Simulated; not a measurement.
# NH3 with CH3NO: structure and interaction energy

How do NH3 and CH3NO sit together, how strongly do they interact, and which methods get it right?

Method: PBE0-D4 structure, single points in def2-TZVPPD; program: unnamed code, Gaussian basis.

Levels: PBE-D4, revPBE-D4, BLYP-D4, r2SCAN-D4, B97M-V, PBE0-D4, B3LYP-D4, HSE06-D4, wB97X-V, wB97M-V, B2PLYP, Hartree-Fock, MP2, CCSD, CCSD(T). The reference is CCSD(T) extrapolated to the basis limit.

Cores are frozen in the correlated methods. B3LYP uses VWN-RPA correlation. B2PLYP carries no dispersion term here.

176 further runs of the same task are left out: 176 set aside as unsound or not needed. Runs told in other sessions of the task aren't counted.

**1. The system as given**

The pair, from a GFN2-xTB docking trial: 10 atoms, charge 0, spin multiplicity 1.

Atoms are counted from 1 here; the program's logs count them from 0.

Bond lengths: N1–H2 1.014 Å, N1–H3 1.019 Å, N1–H4 1.014 Å, N5–C6 1.336 Å, N5–H8 1.025 Å, N5–H9 1.004 Å, C6–O7 1.210 Å, C6–H10 1.104 Å. Angles: H2–N1–H3 107.3°, H2–N1–H4 107.4°, H3–N1–H4 107.9°, C6–N5–H8 116.9°, C6–N5–H9 122.1°, H8–N5–H9 120.7°, N5–C6–O7 124.4°, N5–C6–H10 113.7°, O7–C6–H10 121.9°.

Geometry (Å):

```xyz
10
CH6N2O
N     0.19720   -0.33030   -1.66980
H    -0.62300   -0.57450   -2.21440
H     0.06710    0.62340   -1.33670
H     0.99140   -0.33500   -2.29960
N     0.08340   -0.54680    1.11760
C    -0.25930    0.71350    1.39920
O    -0.39440    1.58690    0.57240
H     0.20160   -0.78500    0.12740
H     0.13340   -1.25680    1.82570
H    -0.39740    0.90460    2.47810
```

Atoms 1 to 4 are fragment A (NH3), the rest fragment B (CH3NO).

**2. A first relaxation in a small basis**

Contents of pre/in.yaml:

```yaml
crystal:
  periodic: [false, false, false]
  atoms:
    - {symbol: N, position_ang: [0.197200, -0.330300, -1.669800]}
    - {symbol: H, position_ang: [-0.623000, -0.574500, -2.214400]}
    - {symbol: H, position_ang: [0.067100, 0.623400, -1.336700]}
    - {symbol: H, position_ang: [0.991400, -0.335000, -2.299600]}
    - {symbol: N, position_ang: [0.083400, -0.546800, 1.117600]}
    - {symbol: C, position_ang: [-0.259300, 0.713500, 1.399200]}
    - {symbol: O, position_ang: [-0.394400, 1.586900, 0.572400]}
    - {symbol: H, position_ang: [0.201600, -0.785000, 0.127400]}
    - {symbol: H, position_ang: [0.133400, -1.256800, 1.825700]}
    - {symbol: H, position_ang: [-0.397400, 0.904600, 2.478100]}
basis:
  gaussian: {orbitals: def2-SVP}
hamiltonian: {xc: pbe, dispersion: d4}
relax: {f_tol: 0.03, max_steps: 250}
```

On the command line:

```bash
> dft run in.yaml --threads 4 --pin off --events-out ev --progress --plain --max-ram 9574MiB
```

Log, cut to the lines that bear on the results:

```text
Functional definition: PBE
  name "PBE"
  cite "Perdew, Burke & Ernzerhof, Phys. Rev. Lett. 77, 3865 (1996) doi:10.1103/PhysRevLett.77.3865"
  parent pbe
[...]
993 factors; their error is unknown
[...]
mean field -6150.58094018 eV, -226.0296805380 hartree, gradient 5.9e-5 eV, S^2 0.000000; 0 other end points of the search recorded, 0 dependent functions left out
[...]
reference -6150.58097182 eV, -226.0296817008 hartree; 17, 17 occupied and 69, 69 virtual orbitals, 993 factors
relax step   1: F+E_penalty+E_count = -6150.70609745 eV  Δ(F+E_penalty+E_count) = +0.000e0 eV  max|allowed force component| = 1.534e0 eV/Å  Δτ_max = 0.0000 Å  (28 SCF iters, accepted)
[...]
Atom 2 at    -0.041002     0.586298    -1.283650 Å, force    -0.000306     0.000191     0.000347 eV/Å
Atom 3 at     1.026208    -0.239611    -2.246344 Å, force     0.000408     0.000044     0.000210 eV/Å
Atom 4 at     0.052631    -0.579658     1.128790 Å, force    -0.000385    -0.000483     0.001138 eV/Å
Atom 5 at    -0.233962     0.718048     1.384046 Å, force     0.000951    -0.001742    -0.001436 eV/Å
Atom 6 at    -0.363884     1.599243     0.531741 Å, force    -0.000551     0.001448     0.000937 eV/Å
Atom 7 at     0.172839    -0.857430     0.122823 Å, force    -0.000176    -0.000397    -0.000388 eV/Å
Atom 8 at     0.142324    -1.246246     1.894284 Å, force     0.000361    -0.000184     0.000008 eV/Å
Atom 9 at    -0.349795     0.941422     2.484818 Å, force    -0.000163     0.001265    -0.000173 eV/Å
Dipole moment:     0.109819    -0.512541    -0.080323 e Å
```

Wall time 3.6 s (4 threads of Intel Xeon 6975P-C, shared host).

Along the way: (the energy doesn't fall at every step)

```tsv
step	energy from step 1 (eV)	largest force component (eV/Å)
1	0.0000	1.5339
2	-0.0731	0.2186
3	-0.0609	0.4795
4	-0.0832	0.1197
5	-0.0852	0.0749
6	-0.0857	0.0427
7	-0.0859	0.0327
8	-0.0859	0.0017
```

Distances of close pairs at the start and the end, largest changes first:

```tsv
bond	before (Å)	after (Å)	change (Å)
N5–H8	1.025	1.051	+0.025
C6–H10	1.104	1.129	+0.025
C6–O7	1.210	1.233	+0.023
N1–H3	1.019	1.039	+0.020
N5–C6	1.336	1.353	+0.017
N5–H9	1.004	1.019	+0.015
N1–H4	1.014	1.029	+0.015
N1–H2	1.014	1.029	+0.014
```

**3. Relaxation at PBE0-D4**

Contents of relax/in.yaml:

```yaml
crystal:
  periodic: [false, false, false]
  atoms:
    - {symbol: N, position_ang: [0.175748, -0.349519, -1.678368]}
    - {symbol: H, position_ang: [-0.581106, -0.572546, -2.338239]}
    - {symbol: H, position_ang: [-0.041002, 0.586298, -1.283650]}
    - {symbol: H, position_ang: [1.026208, -0.239611, -2.246344]}
    - {symbol: N, position_ang: [0.052631, -0.579658, 1.128790]}
    - {symbol: C, position_ang: [-0.233962, 0.718048, 1.384046]}
    - {symbol: O, position_ang: [-0.363884, 1.599243, 0.531741]}
    - {symbol: H, position_ang: [0.172839, -0.857430, 0.122823]}
    - {symbol: H, position_ang: [0.142324, -1.246246, 1.894284]}
    - {symbol: H, position_ang: [-0.349795, 0.941422, 2.484818]}
basis:
  gaussian: {orbitals: def2-TZVP}
hamiltonian: {xc: pbe0, dispersion: d4}
relax: {f_tol: 0.005, max_steps: 200}
```

On the command line:

```bash
> dft run in.yaml --threads 4 --pin off --events-out ev --progress --plain --max-ram 9574MiB
```

Log, cut to the lines that bear on the results:

```text
Functional definition: PBE0
  name "PBE0"
  cite "Adamo & Barone, J. Chem. Phys. 110, 6158 (1999) doi:10.1063/1.478522"
[... 2 set-up lines as earlier in the session ...]
[...]
905 factors; their error is unknown
[...]
mean field -6157.98518863 eV, -226.3017816499 hartree, gradient 3.2e-5 eV, S^2 0.000000; 0 other end points of the search recorded, 0 dependent functions left out
[...]
Atom 6 at    -0.367033     1.593082     0.593041 Å, force    -0.000439     0.000939     0.002217 eV/Å
Atom 7 at     0.164886    -0.847084     0.183503 Å, force     0.000385    -0.000627    -0.001019 eV/Å
Atom 8 at     0.138757    -1.228054     1.907600 Å, force    -0.000338     0.001727    -0.001883 eV/Å
Atom 9 at    -0.345993     0.928030     2.507805 Å, force     0.000098     0.000332    -0.001554 eV/Å
Dipole moment:     0.113233    -0.548215     0.008585 e Å
```

Run time: 7.5 s. Hardware: 4 threads of Intel Xeon 6975P-C, shared host.

Relaxation path:

```tsv
step	energy from step 1 (eV)	largest force component (eV/Å)
1	0.0000	0.9576
2	-0.0565	0.4187
3	-0.0587	0.1758
4	-0.0652	0.0856
5	-0.0672	0.0618
6	-0.0675	0.0533
7	-0.0676	0.0170
8	-0.0676	0.0038
```

Close pairs (by a distance rule), those that changed most:

```tsv
bond	before (Å)	after (Å)	change (Å)
N5–H8	1.051	1.023	-0.027
C6–H10	1.129	1.107	-0.022
N1–H3	1.039	1.019	-0.020
C6–O7	1.233	1.215	-0.017
N1–H2	1.029	1.012	-0.016
N1–H4	1.029	1.012	-0.016
N5–H9	1.019	1.003	-0.016
N5–C6	1.353	1.341	-0.012
```

The shortest distance between the fragments is N1–H8, 1.99 Å.

Counterpoise needs three runs a level at this geometry: the pair (ab), and each fragment in the basis of the whole pair, with ghost atoms in place of the other (a, b).

**4. PBE-D4/def2-TZVPPD**

Contents of ab/in.yaml:

```yaml
crystal:
  periodic: [false, false, false]
  atoms:
    - {symbol: N, position_ang: [0.176401, -0.336899, -1.744039]}
    - {symbol: H, position_ang: [-0.567305, -0.588412, -2.383188]}
    - {symbol: H, position_ang: [-0.037575, 0.584207, -1.364833]}
    - {symbol: H, position_ang: [1.027333, -0.257772, -2.286735]}
    - {symbol: N, position_ang: [0.046800, -0.565408, 1.160079]}
    - {symbol: C, position_ang: [-0.236270, 0.718312, 1.426667]}
    - {symbol: O, position_ang: [-0.367033, 1.593082, 0.593041]}
    - {symbol: H, position_ang: [0.164886, -0.847084, 0.183503]}
    - {symbol: H, position_ang: [0.138757, -1.228054, 1.907600]}
    - {symbol: H, position_ang: [-0.345993, 0.928030, 2.507805]}
basis:
  gaussian: {orbitals: "def2-TZVPPD.json"}
hamiltonian: {xc: pbe, dispersion: d4}
```

Contents of a/in.yaml:

```yaml
crystal:
  periodic: [false, false, false]
  atoms:
    - {symbol: N, position_ang: [0.176401, -0.336899, -1.744039]}
    - {symbol: H, position_ang: [-0.567305, -0.588412, -2.383188]}
    - {symbol: H, position_ang: [-0.037575, 0.584207, -1.364833]}
    - {symbol: H, position_ang: [1.027333, -0.257772, -2.286735]}
basis:
  gaussian:
    orbitals: "def2-TZVPPD.json"
    ghost_atoms:
      - {symbol: N, position_ang: [0.046800, -0.565408, 1.160079]}
      - {symbol: C, position_ang: [-0.236270, 0.718312, 1.426667]}
      - {symbol: O, position_ang: [-0.367033, 1.593082, 0.593041]}
      - {symbol: H, position_ang: [0.164886, -0.847084, 0.183503]}
      - {symbol: H, position_ang: [0.138757, -1.228054, 1.907600]}
      - {symbol: H, position_ang: [-0.345993, 0.928030, 2.507805]}
hamiltonian: {xc: pbe, dispersion: d4}
```

Contents of b/in.yaml:

```yaml
crystal:
  periodic: [false, false, false]
  atoms:
    - {symbol: N, position_ang: [0.046800, -0.565408, 1.160079]}
    - {symbol: C, position_ang: [-0.236270, 0.718312, 1.426667]}
    - {symbol: O, position_ang: [-0.367033, 1.593082, 0.593041]}
    - {symbol: H, position_ang: [0.164886, -0.847084, 0.183503]}
    - {symbol: H, position_ang: [0.138757, -1.228054, 1.907600]}
    - {symbol: H, position_ang: [-0.345993, 0.928030, 2.507805]}
basis:
  gaussian:
    orbitals: "def2-TZVPPD.json"
    ghost_atoms:
      - {symbol: N, position_ang: [0.176401, -0.336899, -1.744039]}
      - {symbol: H, position_ang: [-0.567305, -0.588412, -2.383188]}
      - {symbol: H, position_ang: [-0.037575, 0.584207, -1.364833]}
      - {symbol: H, position_ang: [1.027333, -0.257772, -2.286735]}
hamiltonian: {xc: pbe, dispersion: d4}
```

The basis file named in the input lies beside it (Basis Set Exchange, JSON).

The same command starts each run, in its folder.

On the command line:

```bash
> dft run in.yaml --threads 4 --pin off --events-out ev --progress --plain --max-ram 9574MiB
```

Output in ab, cut to the lines that bear on the results:

```text
[... 4 set-up lines as earlier in the session ...]
[...]
1070 factors; their error is unknown
[...]
mean field -6158.11454275 eV, -226.3065353259 hartree, gradient 5.2e-5 eV, S^2 0.000000; 0 other end points of the search recorded, 0 dependent functions left out
reference -6158.11459548 eV, -226.3065372641 hartree; 17, 17 occupied and 236, 236 virtual orbitals, 1070 factors
Total energy: -6158.23661185 eV, -226.3110212829 hartree
```

Log of a, cut to the lines that bear on the results:

```text
[... 4 set-up lines as earlier in the session ...]
[...]
1027 factors; their error is unknown
[...]
mean field -1537.79156380 eV, -56.5127976171 hartree, gradient 2.8e-5 eV, S^2 0.000000; 0 other end points of the search recorded, 0 dependent functions left out
reference -1537.79160397 eV, -56.5127990934 hartree; 5, 5 occupied and 248, 248 virtual orbitals, 1027 factors
Total energy: -1537.80298351 eV, -56.5132172837 hartree
```

Log of b, cut to the lines that bear on the results:

```text
[... 4 set-up lines as earlier in the session ...]
[...]
1047 factors; their error is unknown
[...]
mean field -4619.96672480 eV, -169.7806456106 hartree, gradient 7.8e-5 eV, S^2 0.000000; 0 other end points of the search recorded, 0 dependent functions left out
reference -4619.96677393 eV, -169.7806474161 hartree; 12, 12 occupied and 241, 241 virtual orbitals, 1047 factors
Total energy: -4620.02675290 eV, -169.7828516026 hartree
```

Times: 0.85 s (ab), 0.75 s (a), 0.8 s (b) on 4 threads of Intel Xeon 6975P-C, shared host.

E(ab) − E(a) − E(b) = -407 meV.

**5. r2SCAN-D4/def2-TZVPPD**

Each input of step 4 (ab, a, b) changes in the same lines:

```diff
-hamiltonian: {xc: pbe, dispersion: d4}
+hamiltonian: {xc: r2scan, dispersion: d4}
```

The same command starts each run, in its folder.

On the command line:

```bash
> dft run in.yaml --threads 4 --pin off --events-out ev --progress --plain --max-ram 9574MiB
```

Output in ab, cut to the lines that bear on the results:

```text
Functional definition: r2SCAN
  name "r2SCAN"
  cite "Furness, Kaplan, Ning, Perdew & Sun, J. Phys. Chem. Lett. 11, 8208 (2020) doi:10.1021/acs.jpclett.0c02405"
  cite "Furness, Kaplan, Ning, Perdew & Sun, J. Phys. Chem. Lett. 11, 9248 (2020) doi:10.1021/acs.jpclett.0c03077"
  parent r2scan
[...]
1070 factors; their error is unknown
[...]
mean field -6161.85049805 eV, -226.4438291510 hartree, gradient 1.7e-5 eV, S^2 0.000000; 0 other end points of the search recorded, 0 dependent functions left out
reference -6161.85051478 eV, -226.4438297659 hartree; 17, 17 occupied and 236, 236 virtual orbitals, 1070 factors
Total energy: -6161.88301831 eV, -226.4450242484 hartree
```

a printed, cut to the lines that bear on the results:

```text
[... 5 set-up lines as earlier in the session ...]
[...]
1027 factors; their error is unknown
[...]
mean field -1538.80162312 eV, -56.5499166126 hartree, gradient 6.0e-5 eV, S^2 0.000000; 0 other end points of the search recorded, 0 dependent functions left out
reference -1538.80163563 eV, -56.5499170721 hartree; 5, 5 occupied and 248, 248 virtual orbitals, 1027 factors
Total energy: -1538.80434909 eV, -56.5500167901 hartree
```

b printed, cut to the lines that bear on the results:

```text
[... 5 set-up lines as earlier in the session ...]
[...]
1047 factors; their error is unknown
[...]
mean field -4622.66949701 eV, -169.8799706574 hartree, gradient 4.0e-5 eV, S^2 0.000000; 0 other end points of the search recorded, 0 dependent functions left out
reference -4622.66951304 eV, -169.8799712463 hartree; 12, 12 occupied and 241, 241 virtual orbitals, 1047 factors
Total energy: -4622.68358850 eV, -169.8804885098 hartree
```

Wall times: 1.5 s (ab), 1.1 s (a), 1.2 s (b) on 4 threads of Intel Xeon 6975P-C, shared host.

E(ab) − E(a) − E(b) = -395 meV.

**6. PBE0-D4/def2-TZVPPD**

Changes to ab/in.yaml since step 5:

```diff
@@ -15,2 +15,3 @@
   gaussian: {orbitals: "def2-TZVPPD.json"}
-hamiltonian: {xc: r2scan, dispersion: d4}
+hamiltonian: {xc: pbe0, dispersion: d4}
+output: {orbitals: {seedname: orbitals}}
```

Changes to a/in.yaml since step 5:

```diff
@@ -17,2 +17,2 @@
       - {symbol: H, position_ang: [-0.345993, 0.928030, 2.507805]}
-hamiltonian: {xc: r2scan, dispersion: d4}
+hamiltonian: {xc: pbe0, dispersion: d4}
```

Changes to b/in.yaml since step 5:

```diff
@@ -17,2 +17,2 @@
       - {symbol: H, position_ang: [1.027333, -0.257772, -2.286735]}
-hamiltonian: {xc: r2scan, dispersion: d4}
+hamiltonian: {xc: pbe0, dispersion: d4}
```

One command serves all of them, each in its own folder.

On the command line:

```bash
> dft run in.yaml --threads 4 --pin off --events-out ev --progress --plain --max-ram 9574MiB
```

Output in ab, cut to the lines that bear on the results:

```text
[... 5 set-up lines as earlier in the session ...]
[...]
1070 factors; their error is unknown
[...]
mean field -6158.22608380 eV, -226.3106343842 hartree, gradient 4.6e-5 eV, S^2 0.000000; 0 other end points of the search recorded, 0 dependent functions left out
reference -6158.22612178 eV, -226.3106357800 hartree; 17, 17 occupied and 236, 236 virtual orbitals, 1070 factors
Total energy: -6158.32857037 eV, -226.3144006960 hartree
```

Log of a, cut to the lines that bear on the results:

```text
[... 5 set-up lines as earlier in the session ...]
[...]
1027 factors; their error is unknown
[...]
mean field -1537.91484078 eV, -56.5173279626 hartree, gradient 2.3e-5 eV, S^2 0.000000; 0 other end points of the search recorded, 0 dependent functions left out
reference -1537.91486865 eV, -56.5173289867 hartree; 5, 5 occupied and 248, 248 virtual orbitals, 1027 factors
Total energy: -1537.92398584 eV, -56.5176640374 hartree
```

Output in b, cut to the lines that bear on the results:

```text
[... 5 set-up lines as earlier in the session ...]
[...]
1047 factors; their error is unknown
[...]
mean field -4619.95007327 eV, -169.7800336780 hartree, gradient 3.1e-5 eV, S^2 0.000000; 0 other end points of the search recorded, 0 dependent functions left out
reference -4619.95010809 eV, -169.7800349576 hartree; 12, 12 occupied and 241, 241 virtual orbitals, 1047 factors
Total energy: -4619.99893426 eV, -169.7818292864 hartree
```

They took 1.1 s (ab), 0.8 s (a), 0.9 s (b) on 4 threads of Intel Xeon 6975P-C, shared host.

Interaction energy, ab − a − b: -406 meV.

Fields of ab:

The fields below are evaluated on a grid from the run's orbitals.

Frontier orbitals at PBE0-D4/def2-TZVPPD, with the share of their density that lies nearest to each atom:

```tsv
orbital	energy (eV)	lies on
HOMO-1	-7.80	N5 45 %; O7 38 %; H9 7 %
HOMO	-7.43	O7 69 %; H10 13 %
LUMO	0.26	H2, H4, H9 about 20 % each; H3, H8, H10 about 8 % each
```

ELF in a plane through or near 8 of the atoms.

Values, 10 rows by 14 columns:
```
0.00 0.00 0.00 0.00 0.00 0.00 0.00 0.00 0.00 0.00 0.00 0.00 0.00 0.00
0.00 0.00 0.00 0.00 0.00 0.00 0.00 0.04 0.18 0.13 0.00 0.00 0.00 0.00
0.00 0.00 0.00 0.00 0.02 0.01 0.09 0.61 0.86 0.59 0.02 0.00 0.00 0.00
0.00 0.00 0.02 0.11 0.36 0.71 0.08 0.89 0.19 0.43 0.36 0.69 0.06 0.00
0.00 0.00 0.08 0.36 0.67 0.98 0.32 0.24 0.39 0.42 1.00 0.99 0.47 0.00
0.00 0.00 0.06 0.44 0.50 0.73 0.26 0.34 0.80 0.60 0.56 0.80 0.14 0.00
0.00 0.00 0.01 0.11 0.60 0.89 0.21 0.99 0.24 0.88 0.27 0.00 0.00 0.00
0.00 0.00 0.00 0.01 0.19 0.31 0.03 0.20 0.48 0.98 0.77 0.00 0.00 0.00
0.00 0.00 0.00 0.00 0.00 0.00 0.00 0.00 0.02 0.14 0.04 0.00 0.00 0.00
0.00 0.00 0.00 0.00 0.00 0.00 0.00 0.00 0.00 0.00 0.00 0.00 0.00 0.00
```
The map spans 10.5 Å across and 8.3 Å up, centred on the molecule. Atoms in the plane (x, y in Å): N1 (-1.8, -0.1), H3 (-1.3, 0.8), N5 (1.1, -0.7), C6 (1.5, 0.5), O7 (0.8, 1.5), H8 (0.1, -0.9), H9 (1.7, -1.5), H10 (2.6, 0.6).

On the surface of density 0.002 e/bohr³ the electrostatic potential runs from -1.91 V near O7 to 1.95 V near H9.

**7. B3LYP-D4/def2-TZVPPD**

Changes to ab/in.yaml since step 6:

```diff
@@ -15,3 +15,2 @@
   gaussian: {orbitals: "def2-TZVPPD.json"}
-hamiltonian: {xc: pbe0, dispersion: d4}
-output: {orbitals: {seedname: orbitals}}
+hamiltonian: {xc: {name: B3LYP}, dispersion: d4}
```

Changes to a/in.yaml since step 6:

```diff
@@ -17,2 +17,2 @@
       - {symbol: H, position_ang: [-0.345993, 0.928030, 2.507805]}
-hamiltonian: {xc: pbe0, dispersion: d4}
+hamiltonian: {xc: {name: B3LYP}, dispersion: d4}
```

Changes to b/in.yaml since step 6:

```diff
@@ -17,2 +17,2 @@
       - {symbol: H, position_ang: [1.027333, -0.257772, -2.286735]}
-hamiltonian: {xc: pbe0, dispersion: d4}
+hamiltonian: {xc: {name: B3LYP}, dispersion: d4}
```

The same command starts each run, in its folder.

On the command line:

```bash
> dft run in.yaml --threads 4 --pin off --events-out ev --progress --plain --max-ram 9574MiB
```

ab printed, cut to the lines that bear on the results:

```text
Functional definition: B3LYP
  name "B3LYP"
  cite "Stephens, Devlin, Chabalowski & Frisch, J. Phys. Chem. 98, 11623 (1994) doi:10.1021/j100096a001"
  cite "Becke, Phys. Rev. A 38, 3098 (1988) doi:10.1103/PhysRevA.38.3098"
  cite "Lee, Yang & Parr, Phys. Rev. B 37, 785 (1988) doi:10.1103/PhysRevB.37.785"
  cite "Vosko, Wilk & Nusair, Can. J. Phys. 58, 1200 (1980) doi:10.1139/p80-159"
[...]
1070 factors; their error is unknown
[...]
mean field -6165.47523966 eV, -226.5770359483 hartree, gradient 2.0e-5 eV, S^2 0.000000; 0 other end points of the search recorded, 0 dependent functions left out
reference -6165.47551845 eV, -226.5770461935 hartree; 17, 17 occupied and 236, 236 virtual orbitals, 1070 factors
Total energy: -6165.66765103 eV, -226.5841069357 hartree
```

a printed, cut to the lines that bear on the results:

```text
[... 6 set-up lines as earlier in the session ...]
[...]
1027 factors; their error is unknown
[...]
mean field -1539.90346969 eV, -56.5904087270 hartree, gradient 3.5e-5 eV, S^2 0.000000; 0 other end points of the search recorded, 0 dependent functions left out
reference -1539.90367375 eV, -56.5904162261 hartree; 5, 5 occupied and 248, 248 virtual orbitals, 1027 factors
Total energy: -1539.92173706 eV, -56.5910800404 hartree
```

Output in b, cut to the lines that bear on the results:

```text
[... 6 set-up lines as earlier in the session ...]
[...]
1047 factors; their error is unknown
[...]
mean field -4625.26073323 eV, -169.9751968319 hartree, gradient 1.8e-5 eV, S^2 0.000000; 0 other end points of the search recorded, 0 dependent functions left out
reference -4625.26097430 eV, -169.9752056911 hartree; 12, 12 occupied and 241, 241 virtual orbitals, 1047 factors
Total energy: -4625.35739655 eV, -169.9787491435 hartree
```

Wall times: 1.2 s (ab), 0.95 s (a), 1.1 s (b) on 4 threads of Intel Xeon 6975P-C, shared host.

Interaction energy, ab − a − b: -389 meV.

(Part 1 of 4 ends here.)
